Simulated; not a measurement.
According to PBE in a plane-wave PAW code, HfS2 in the CdI2 type structure (P-3m1) relaxes to a = 3.652 Å, c = 6.863 Å. Hf has 6 nearest neighbours from 2.56 Å (octahedral); S has 3 nearest neighbours from 2.56 Å (trigonal pyramidal). Against the elements it lies at -1.58 eV/atom, with no fitted shifts.

The Kohn–Sham gap is 1.25 eV (indirect). The valence maximum lies at Γ and the conduction minimum at L (3 equivalent valleys).

Measured, for comparison: gap (eV) 1.80 [fundamental, indirect; temperature not stated; as given in Miłosz Rybak, Tomasz Woźniak, Magdalena Birowska et al., Nanomaterials (2022), arXiv:2210.12074] against 1.25 (no spin–orbit coupling); a (Å) 3.635 [temperature not stated; as given in Torbjörn Björkman, The Journal of Chemical Physics (2014), arXiv:1406.2436] against 3.652; c (Å) 5.830 [temperature not stated; as given in Torbjörn Björkman, The Journal of Chemical Physics (2014), arXiv:1406.2436] against 6.863 (so far off that another phase or state, or a fault of the measured value, is possible). The calculation is for a static lattice.

The PBE relaxation kept the symmetry of its start. The run is not spin-polarised. The volume lies over 15 % above that of the usual cell of this phase: another minimum, or an error of the functional. A crystal of weakly bound layers computed without a dispersion correction: the cell and the soft elastic constants depend strongly on that. The references are the lowest solids computed at this level, not always the standard phases. Scalar-relativistic: spin–orbit coupling is off unless named, which matters more the heavier the elements.

Potentials: the earlier of the program's two PAW sets.
